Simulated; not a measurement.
In plane-wave PAW LDA, Os in the hcp (Mg type) structure (P6_3/mmc) relaxes to a = 2.716 Å, c = 4.290 Å. Os has 12 nearest neighbours from 2.66 Å (anticuboctahedral).

Electronic character: metallic (no gap).

Measured, for comparison: V (Å³/atom) 13.85 [static lattice; 0 K; as given in K. Lejaeghere, V. Van Speybroeck, G. Van Oost et al., Critical reviews in solid state and materials sciences (2013), arXiv:1204.2733] against 13.70. The calculation is for a static lattice.

The LDA relaxation kept the symmetry of its start. The run is not spin-polarised. Axis ratios of metals converge slowly with the k-mesh, so a and c are less sure than the volume. Scalar-relativistic: spin–orbit coupling is off unless named, which matters more the heavier the elements.

Potentials: the earlier of the program's two PAW sets. The files were generated under PBE; for other functionals the program regenerates the frozen cores, and for LDA and PBEsol the local potential too.
